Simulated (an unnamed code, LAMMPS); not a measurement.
**Ladder of methods for the bulk modulus of wurtzite GaN**

Reference value: 210 GPa (measured, temperature not stated, not corrected to a static lattice, sources range from 187 to 237; as tabulated in Toher et al. (2017), arXiv:1611.05714).

Task: What do ionic model zapol1997, Tersoff GaN.tersoff, LDA, PBE, PBEsol, r²SCAN give, and how far is each from the reference?

Result: 
| level (code) | value (GPa) | cell (Å³/atom) | difference (%) |
|---|---|---|---|
| ionic model zapol1997 (shell model, LAMMPS) | 228 | 11.63 | +8.6 |
| Tersoff GaN.tersoff (LAMMPS) | 208 | 11.38 | -1.0 |
| LDA (unnamed code) | 203 | 11.05 | -3.3 |
| PBE (unnamed code) | 172 | 11.76 | -18.1 |
| PBEsol (unnamed code) | 189 | 11.37 | -10.0 |
| r²SCAN (unnamed code) | 197 | 11.37 | -6.2 |

Leaving aside ionic model zapol1997, Tersoff GaN.tersoff, which can be fitted to such values or carry a doubt: The reference's temperature isn't stated, so close values are not ranked against it.

The reference has no zero-point or thermal correction, while the calculations are for a static lattice, so the differences are not the levels' errors alone. A static lattice is as a rule stiffer than a warm one, by over a tenth in soft solids.  Each level is taken at its own relaxed cell. Cutoffs differ between the levels. The unnamed code's density-functional and Hartree–Fock values are scalar-relativistic unless marked +SOC, with PAW data made under PBE.

Empirical potentials (Tersoff GaN.tersoff, ionic model zapol1997) are fitted to chosen data, which need not cover the solid at hand: agreement can be built in, and what lay outside the fit can be far off.

Differences are worked out from the printed values.

The unnamed code is a first-principles code.
